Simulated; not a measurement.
**CO (carbon monoxide): BHLYP/STO-3G**

What is the vertical ionisation energy of CO (carbon monoxide) at BHLYP/STO-3G? 

Program for the calculation: unnamed code.

38 further runs of the same task are left out: 10 that didn't finish, 28 set aside as unsound or not needed.

**What was measured.**

NIST CCCBDB quotes, for the gas: vertical ionisation energy 14.01 eV.

The runs below are set against these values where they give the same quantity.

## Step 1: The molecule

CO: 2 atoms, total charge 0, spin state singlet. As SMILES, `[C-]#[O+]`. Geometry: relaxed at PBE0-D4/def2-TZVP.

Bond lengths: C1–O2 1.123 Å.

## Step 2: The energy at BHLYP/STO-3G

run.yaml reads:

```yaml
crystal:
  periodic: [false, false, false]
  atoms:
    - {symbol: C, position_ang: [0.479900, -0.155100, 0.247200]}
    - {symbol: O, position_ang: [-0.479900, 0.155100, -0.247200]}
basis:
  gaussian: {orbitals: STO-3G}
hamiltonian: {xc: {name: BHLYP}}
accuracy: high
```

Run with:

```console
dft run run.yaml --threads 1 --pin off --max-ram 2610MiB --events-out events.jsonl --progress --plain --runs-dir runs
```

The program printed:

```text
Warning: RAYON_NUM_THREADS=1 ignored (pool sized by the plan → 1); use --threads N
Functional definition: BHLYP
  name "BHLYP"
  parameter a = 0.5
  exchange = (1 - a)*b88_x + a*exact_x
  correlation = lyp_c
149 factors; integrals over basis functions are off by at most 8.6e-9 eV
mean field evaluation 1: about -3039.8185 eV, gradient 9.1e0 eV
mean field evaluation 2: about -3039.5864 eV, gradient 1.4e1 eV
mean field evaluation 4: about -3040.0454 eV, gradient 9.3e-2 eV
mean field evaluation 8: about -3040.0333 eV, gradient 2.9e-4 eV
mean field evaluation 16: about -3040.0333 eV, gradient 2.7e-9 eV
mean field -3040.03329108 eV, -111.7191628387 hartree, gradient 2.7e-9 eV, S^2 0.000000; 0 other end points of the search recorded, 0 dependent functions left out
reference -3040.03330085 eV, -111.7191631977 hartree; 7, 7 occupied and 3, 3 virtual orbitals, 149 factors
Total energy: -3040.03330085 eV, -111.7191631977 hartree
```

Wall time 0.28 s (1 thread of Intel Xeon Platinum 8375C at 2.90GHz (Ice Lake), shared host).

## Step 3: The doublet cation, same level

input.yaml reads:

```yaml
crystal:
  periodic: [false, false, false]
  atoms:
    - {symbol: C, position_ang: [0.479900, -0.155100, 0.247200]}
    - {symbol: O, position_ang: [-0.479900, 0.155100, -0.247200]}
basis:
  gaussian:
    orbitals: STO-3G
total_charge: 1
magnetization:
  spin_polarized: true
  initial_magnetization: 1
hamiltonian:
  xc: {name: BHLYP}
accuracy: high
```

Run with:

```console
dft run input.yaml --threads 1 --pin off --max-ram 2610MiB --events-out events.jsonl --progress --plain --runs-dir runs
```

The program printed:

```text
Warning: RAYON_NUM_THREADS=1 ignored (pool sized by the plan → 1); use --threads N
[... 5 set-up lines as earlier in the session ...]
149 factors; integrals over basis functions are off by at most 8.6e-9 eV
mean field evaluation 1: about -3020.4218 eV, gradient 3.4e1 eV
mean field evaluation 2: about -2986.4490 eV, gradient 9.4e1 eV
mean field evaluation 4: about -3027.5406 eV, gradient 9.2e-1 eV
mean field evaluation 8: about -3027.5816 eV, gradient 1.8e-1 eV
mean field evaluation 16: about -3027.5823 eV, gradient 9.5e-6 eV
mean field -3027.58230385 eV, -111.2615974975 hartree, gradient 2.9e-8 eV, S^2 0.787496; 0 other end points of the search recorded, 0 dependent functions left out
reference -3027.58231385 eV, -111.2615978650 hartree; 7, 6 occupied and 3, 4 virtual orbitals, 149 factors
Total energy: -3027.58231385 eV, -111.2615978650 hartree
```

Wall time 0.52 s (1 thread of Intel Xeon Platinum 8375C at 2.90GHz (Ice Lake), shared host).

## Step 4: Summary of results

At BHLYP/STO-3G:

| quantity | value |
| --- | --- |
| singlet CO: total energy | -111.71916 Eh |
| doublet cation: total energy | -111.26160 Eh |
| doublet cation: ⟨S²⟩ | 0.787 |
| vertical ionisation energy (to the doublet cation) | 12.451 eV |

In words: Removing an electron at fixed nuclei costs 12.45 eV (287 kcal/mol). The measured vertical value is 14.01 eV (NIST CCCBDB): this level is 1.56 eV (11 %) too low. In a minimal basis such a difference can be off by several eV, whatever the method.
